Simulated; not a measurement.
P:
```cif
data_P8
_chemical_formula_sum 'P8'
_space_group_name_H-M_alt 'Cmce'
_space_group_IT_number 64
_space_group_name_Hall '-C 2ac 2'
_cell_length_a 3.31057
_cell_length_b 11.29403
_cell_length_c 4.56589
_cell_angle_alpha 90.000
_cell_angle_beta 90.000
_cell_angle_gamma 90.000
loop_
_atom_site_label
_atom_site_type_symbol
_atom_site_symmetry_multiplicity
_atom_site_Wyckoff_symbol
_atom_site_fract_x
_atom_site_fract_y
_atom_site_fract_z
_atom_site_occupancy
P1 P 8 f 0.00000 0.40610 0.41345 1
```
(The calculation used a cell of 4 atoms; values per cell refer to that cell.)

Relaxed at zero pressure with the unnamed program at the PBE level (PAW).

The volume is lowered by 9 % and shape and atoms relax at that volume. What pressure results, and how do the axes share the change?

1.2 GPa; a 0.1 %, b -5.7 %, c -3.6 %; the energy rises by 6 meV/atom.

Give the new structure.


Space group Cmce (No. 64); a = 3.313 Å, b = 10.652 Å, c = 4.403 Å, α = β = γ = 90.00°

```csv
atom,site,symmetry,x,y,z
P,8f,m..,0.0000,0.3993,0.4193
```

The phase is kept; no other phase was compared at this pressure.

The PBE relaxation kept the symmetry of its start. The volume lies 12 % above the measured one (temperature not stated; as given in S. Appalakondaiah, G. Vaitheeswaran, S. Lebègue et al., Physical Review B (2012), arXiv:1211.3512). A crystal of weakly bound layers computed without a dispersion correction: the cell and the soft elastic constants depend strongly on that.

Potentials: the later of the program's two PAW sets.
